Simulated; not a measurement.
**AlNH+ (quintet): one geometry, many settings**

Aim: run AlNH+ (quintet) at one geometry under a spread of methods and options, and see what each costs and gives.

Program: an electronic-structure code, Gaussian basis. Level of theory: the settings change from run to run. These are calculated values, not measurements.

18 further runs of the same task are left out: 3 for a known fault of the program, 5 that didn't finish, 10 set aside as unsound or not needed.

## 1. The system

The geometry is a PBE0/def2-TZVP stationary point (not a proven minimum) of the parent state, kept for this charge and spin.

3 atoms, charge 1, spin multiplicity 5.

Atoms are counted from 1 here; the program's logs count them from 0.

Bond lengths: Al1–N2 1.919 Å, Al1–H3 1.612 Å. Angles: N2–Al1–H3 112.5°.

## 2. CCSD on UHF/6-31G

Contents of in.yaml:

```yaml
crystal:
  periodic: [false, false, false]
  atoms:
    - {symbol: Al, position_ang: [0.000000, -0.104664, 0.617425]}
    - {symbol: N, position_ang: [0.000000, 0.107524, -1.289743]}
    - {symbol: H, position_ang: [0.000000, 1.307572, 1.394905]}
basis:
  gaussian: {orbitals: 6-31G}
total_charge: 1
magnetization: {spin_polarized: true, initial_magnetization: 4}
correlation: {method: ccsd, electrons: all, diis_vectors: 4}
```

Started as:

```sh
$ dft run in.yaml --threads 1 --pin off --events-out ev --progress --plain --max-ram 2393MiB
```

The program printed (excerpt; [...] marks lines left out):

```text
Functional definition: HF
  name "HF"
  cite "Fock, Z. Phys. 61, 126 (1930) doi:10.1007/BF01340294"
  parent pbe
[...]
302 factors; integrals over basis functions are off by at most 1.5e-4 eV
[...]
mean field -8068.31861636 eV, -296.5052402486 hartree, gradient 2.6e-6 eV, S^2 6.026548; 3 other end points of the search recorded, 0 dependent functions left out
determinant -8068.31861636 eV, -296.5052402486 hartree, with singles and doubles -8070.27234572 eV, -296.5770384780 hartree
determinant -8065.49202273 eV, -296.4013648485 hartree, with singles and doubles -8067.50714696 eV, -296.4754192979 hartree
reference -8068.31861636 eV, -296.5052402486 hartree; 12, 8 occupied and 12, 16 virtual orbitals, 302 factors
second order -1.41089043 eV of doubles, -0.00000000 eV of singles
cycle   1  -1.95329687 eV  change    4.3e-4 eV  update   1.1e-3
[...]
cycle   8  -1.95358028 eV  change    4.6e-6 eV  update   4.7e-6
Total energy: -8070.27219664 eV, -296.5770329996 hartree
```

Run time: 0.54 s. Hardware: 1 thread of Arm Neoverse V2, shared host.

From the report: ⟨S²⟩ of the determinant 6.027 (pure quintet: 6.00); correlation -1.9536 eV; T1 0.016; largest double amplitude 0.06.

## 3. BCCD(T)/STO-3G

Edit in.yaml of step 2 so:

```diff
@@ -7,5 +7,7 @@
 basis:
-  gaussian: {orbitals: 6-31G}
+  gaussian: {orbitals: STO-3G}
 total_charge: 1
 magnetization: {spin_polarized: true, initial_magnetization: 4}
-correlation: {method: ccsd, electrons: all, diis_vectors: 4}
+hamiltonian: {xc: {name: PBE}}
+correlation: {method: bccd_t, electrons: outside_noble_gas, diis_vectors: 12}
+scf: {omitted_lower_state_checks: [cluster_reference]}
```

The command is unchanged.

The program printed (excerpt; [...] marks lines left out):

```text
Functional definition: PBE
  name "PBE"
  cite "Perdew, Burke & Ernzerhof, Phys. Rev. Lett. 77, 3865 (1996) doi:10.1103/PhysRevLett.77.3865"
  parent pbe
[...]
169 factors; integrals over basis functions are off by at most 3.1e-5 eV
[...]
mean field -7986.19423884 eV, -293.4872250405 hartree, gradient 2.9e-6 eV, S^2 6.006783; 2 other end points of the search recorded, 0 dependent functions left out
6 core orbitals not correlated: weight in the atoms' cores, before any rotation towards them, 0.999 or more for the frozen orbitals, at most 0.000 for the correlated occupied ones
reference -7974.11204394 eV, -293.0432125675 hartree; 6, 2 occupied and 3, 7 virtual orbitals, 169 factors
second order -0.74916210 eV of doubles, -0.32040701 eV of singles
cycle   1  -1.41457569 eV  change   -3.3e-1 eV  update   6.3e-2
[...]
cycle  11  -1.56797112 eV  change    5.0e-7 eV  update   5.2e-6
perturbative correction -0.01144525 eV, -0.0004206052 hartree
Total energy: -7975.69146031 eV, -293.1012550484 hartree
Checks for a lower state left out: cluster_reference
```

Run time: 0.69 s. Hardware: 1 thread of Arm Neoverse V2, shared host.

From the report: ⟨S²⟩ of the determinant 6.007 (pure quintet: 6.00); correlation -1.5794 eV; largest double amplitude 0.09.

## 4. BCCD/6-31G

Contents of in.yaml:

```yaml
crystal:
  periodic: [false, false, false]
  atoms:
    - {symbol: Al, position_ang: [0.000000, -0.104664, 0.617425]}
    - {symbol: N, position_ang: [0.000000, 0.107524, -1.289743]}
    - {symbol: H, position_ang: [0.000000, 1.307572, 1.394905]}
basis:
  gaussian: {orbitals: 6-31G}
total_charge: 1
magnetization: {spin_polarized: true, initial_magnetization: 4}
hamiltonian: {xc: {name: B3LYP}}
correlation: {method: bccd, electrons: outside_noble_gas}
```

Launched as before.

The program printed (excerpt; [...] marks lines left out):

```text
Functional definition: B3LYP
  name "B3LYP"
  cite "Stephens, Devlin, Chabalowski & Frisch, J. Phys. Chem. 98, 11623 (1994) doi:10.1021/j100096a001"
  cite "Becke, Phys. Rev. A 38, 3098 (1988) doi:10.1103/PhysRevA.38.3098"
  cite "Lee, Yang & Parr, Phys. Rev. B 37, 785 (1988) doi:10.1103/PhysRevB.37.785"
  cite "Vosko, Wilk & Nusair, Can. J. Phys. 58, 1200 (1980) doi:10.1139/p80-159"
[...]
302 factors; integrals over basis functions are off by at most 1.5e-4 eV
[...]
mean field -8087.93945716 eV, -297.2262928484 hartree, gradient 1.8e-6 eV, S^2 6.013507; 1 other end points of the search recorded, 0 dependent functions left out
6 core orbitals not correlated: weight in the atoms' cores, before any rotation towards them, 1.000 or more for the frozen orbitals, at most 0.000 for the correlated occupied ones
reference -8067.76330382 eV, -296.4848328888 hartree; 6, 2 occupied and 12, 16 virtual orbitals, 302 factors
second order -1.63007621 eV of doubles, -0.25032539 eV of singles
cycle   1  -2.16769820 eV  change   -2.8e-1 eV  update   5.5e-2
[...]
cycle  12  -2.34297264 eV  change   -8.8e-7 eV  update   4.5e-6
Total energy: -8070.10627645 eV, -296.5709355451 hartree
```

Wall time 1 s (1 thread of Arm Neoverse V2, shared host).

From the report: ⟨S²⟩ of the determinant 6.014 (pure quintet: 6.00); correlation -2.3430 eV; largest double amplitude 0.06.

## 5. NEVPT4(SD)(4,9)/6-31G

Contents of in.yaml:

```yaml
crystal:
  periodic: [false, false, false]
  atoms:
    - {symbol: Al, position_ang: [0.000000, -0.104664, 0.617425]}
    - {symbol: N, position_ang: [0.000000, 0.107524, -1.289743]}
    - {symbol: H, position_ang: [0.000000, 1.307572, 1.394905]}
basis:
  gaussian: {orbitals: 6-31G}
total_charge: 1
magnetization: {spin_polarized: false, initial_magnetization: 4}
correlation: {method: fic_nevpt4_sd, electrons: outside_noble_gas, active_space: {window: {electrons: 4, orbitals: 9}, states: [{multiplicity: 5, weights: [0.5, 1, 0.5]}]}}
```

The command is unchanged.

The program printed (excerpt; [...] marks lines left out):

```text
Functional definition: HF
  name "HF"
  cite "Fock, Z. Phys. 61, 126 (1930) doi:10.1007/BF01340294"
  parent pbe
[...]
515 factors; integrals over basis functions are off by at most 1.0e-7 eV
[...]
mean field -8068.15696373 eV, -296.4992996237 hartree, gradient 8.0e-7 eV, S^2 6.000000; 2 other end points of the search recorded, 0 dependent functions left out
reference -8068.15696373 eV, -296.4992996237 hartree; 12, 8 occupied and 12, 16 virtual orbitals, 515 factors
state -8068.38602929 eV, -296.5077176278 hartree
state -8065.49136468 eV, -296.4013406657 hartree
state -8062.63334969 eV, -296.2963105520 hartree
state -8068.38602929 eV, -296.5077176278 hartree; corrected -8070.05548144 eV, -296.5690688630 hartree
state -8065.49136468 eV, -296.4013406657 hartree; corrected -8067.25360916 eV, -296.4661019557 hartree
state -8062.63334969 eV, -296.2963105520 hartree; corrected -8064.51753287 eV, -296.3655530067 hartree
Total energy: -8067.27005816 eV, -296.4667064452 hartree
```

Run time: 2.3 s. Hardware: 1 thread of Arm Neoverse V2, shared host; peak memory 0.3 GiB.

From the report: 66 determinants; active occupations (of the averaged states) 1.00, 1.00, 1.00, 0.50, 0.25, 0.25, 0.00, 0.00, 0.00.

## 6. CCSDT(Q)/B/STO-3G

Contents of in.yaml:

```yaml
crystal:
  periodic: [false, false, false]
  atoms:
    - {symbol: Al, position_ang: [0.000000, -0.104664, 0.617425]}
    - {symbol: N, position_ang: [0.000000, 0.107524, -1.289743]}
    - {symbol: H, position_ang: [0.000000, 1.307572, 1.394905]}
basis:
  gaussian: {orbitals: STO-3G, point_charges: [{charge: 1.00, position_ang: [3.214, -0.014, 0.568]}]}
total_charge: 1
magnetization: {spin_polarized: false, initial_magnetization: 4}
hamiltonian: {xc: {name: PBE0}}
correlation: {method: ccsdt_q_b, electrons: outside_noble_gas}
scf: {lower_state_search: full}
output: {forces: true}
```

Same command.

The program printed (excerpt; [...] marks lines left out):

```text
Functional definition: PBE0
  name "PBE0"
  cite "Adamo & Barone, J. Chem. Phys. 110, 6158 (1999) doi:10.1063/1.478522"
  cite "Perdew, Burke & Ernzerhof, Phys. Rev. Lett. 77, 3865 (1996) doi:10.1103/PhysRevLett.77.3865"
  parent pbe
[...]
243 factors; integrals over basis functions are off by at most 2.6e-8 eV
[...]
mean field -7983.31777840 eV, -293.3815170691 hartree, gradient 3.3e-6 eV, S^2 6.000000; 6 other end points of the search recorded, 0 dependent functions left out
6 core orbitals not correlated: weight in the atoms' cores, before any rotation towards them, 0.999 or more for the frozen orbitals, at most 0.000 for the correlated occupied ones
reference -7969.92629272 eV, -292.8893890475 hartree; 6, 2 occupied and 3, 7 virtual orbitals, 243 factors
second order -0.71910032 eV of doubles, -0.28947247 eV of singles
cycle   1  -1.29430750 eV  change   -2.8e-1 eV  update   5.4e-2
[...]
cycle  15  -1.47862062 eV  change    7.9e-7 eV  update   7.0e-7
perturbative correction -0.00008048 eV, -0.0000029576 hartree
[...]
Total energy: -7971.40499383 eV, -292.9437303108 hartree
Atom 0 at     0.000000    -0.104664     0.617425 Å, force    -0.980130    -0.656513     4.045543 eV/Å
Atom 1 at     0.000000     0.107524    -1.289743 Å, force    -0.297859     0.872235    -3.396617 eV/Å
Atom 2 at     0.000000     1.307572     1.394905 Å, force     0.025428    -0.242564    -0.812562 eV/Å
Dipole moment:    -0.153401    -0.127845    -0.012251 e Å
```

It took 4.3 s on 1 thread of Arm Neoverse V2, shared host.

From the report: correlation -1.4787 eV; T1 0.035; largest double amplitude 0.10. The orbitals are Kohn-Sham ones, so correlation energy and T1 don't compare with those on Hartree-Fock orbitals.

## 7. CCSDT(Q) on UHF/6-31G

Contents of in.yaml:

```yaml
crystal:
  periodic: [false, false, false]
  atoms:
    - {symbol: Al, position_ang: [0.000000, -0.104664, 0.617425]}
    - {symbol: N, position_ang: [0.000000, 0.107524, -1.289743]}
    - {symbol: H, position_ang: [0.000000, 1.307572, 1.394905]}
basis:
  gaussian: {orbitals: 6-31G}
total_charge: 1
magnetization: {spin_polarized: true, initial_magnetization: 4}
correlation: {method: ccsdt_q, electrons: valence}
scf: {lower_state_search: light}
output: {forces: true}
```

The command is unchanged.

The program printed (excerpt; [...] marks lines left out):

```text
Functional definition: HF
  name "HF"
  cite "Fock, Z. Phys. 61, 126 (1930) doi:10.1007/BF01340294"
  parent pbe
[...]
515 factors; integrals over basis functions are off by at most 1.0e-7 eV
[...]
mean field -8068.31875030 eV, -296.5052451708 hartree, gradient 2.2e-6 eV, S^2 6.026548; 3 other end points of the search recorded, 0 dependent functions left out
determinant -8068.31875030 eV, -296.5052451708 hartree, with singles and doubles -8070.15881080 eV, -296.5728661467 hartree
determinant -8065.49217532 eV, -296.4013704559 hartree, with singles and doubles -8067.39629595 eV, -296.4713455986 hartree
6 core orbitals not correlated: weight in the atoms' cores, before any rotation towards them, 1.000 or more for the frozen orbitals, at most 0.000 for the correlated occupied ones
reference -8068.31875030 eV, -296.5052451708 hartree; 6, 2 occupied and 12, 16 virtual orbitals, 515 factors
second order -1.29317087 eV of doubles, -0.00000000 eV of singles
cycle   1  -1.60287574 eV  change   -3.1e-1 eV  update   5.6e-2
[...]
cycle  16  -1.88372371 eV  change   -5.3e-8 eV  update   9.6e-7
perturbative correction -0.00100590 eV, -0.0000369662 hartree
[...]
Total energy: -8070.20347991 eV, -296.5745077063 hartree
Atom 0 at     0.000000    -0.104664     0.617425 Å, force    -0.000000    -1.589222     4.149231 eV/Å
Atom 1 at     0.000000     0.107524    -1.289743 Å, force    -0.000000     0.832606    -4.049859 eV/Å
Atom 2 at     0.000000     1.307572     1.394905 Å, force    -0.000000     0.756616    -0.099371 eV/Å
Dipole moment:    -0.000000    -0.016150    -0.018008 e Å
```

Wall time 6.5 s (1 thread of Arm Neoverse V2, shared host).

From the report: ⟨S²⟩ of the determinant 6.027 (pure quintet: 6.00); correlation -1.8847 eV; T1 0.028; largest double amplitude 0.06.

## 8. All runs side by side

Where basis and cores are those of an earlier FCI/6-31G run (-8070.2015 eV), and the state is the same kind, the miss against it is given.

| level | correlated | functions | energy (eV) | from FCI (meV) | time |
| --- | --- | --- | --- | --- | --- |
| CCSD on UHF/6-31G | all | 24 | -8070.2722 |  | 0.54 s |
| BCCD(T)/STO-3G (on PBE orbitals) | outside noble gas | 15 | -7975.6915 |  | 0.69 s |
| BCCD/6-31G (on B3LYP orbitals) | outside noble gas | 24 | -8070.1063 | 95.2 | 1 s |
| NEVPT4(SD)(4,9)/6-31G (mean of several states) | outside noble gas | 24 | -8067.2701 |  | 2.3 s |
| CCSDT(Q)/B/STO-3G (beside a point charge, on PBE0 orbitals) | outside noble gas | 15 | -7971.4050 |  | 4.3 s |
| CCSDT(Q) on UHF/6-31G | valence | 24 | -8070.2035 | -2.0 | 6.5 s |

## 9. Outcome

| quantity | value |
| --- | --- |
| runs | 6 |
| quickest | CCSD on UHF/6-31G, 0.54 s |
| slowest | CCSDT(Q) on UHF/6-31G, 6.5 s |

What this shows: Total energies in different bases, with other cores or another treatment of relativity can't be set against each other. CCSDT(Q) on UHF/6-31G took 12 times as long as CCSD on UHF/6-31G; the jobs differ in more than the method. Among the correlated runs with a miss given, it spans -2 to +95 meV. Cores frozen from Kohn-Sham orbitals shift the total energy.
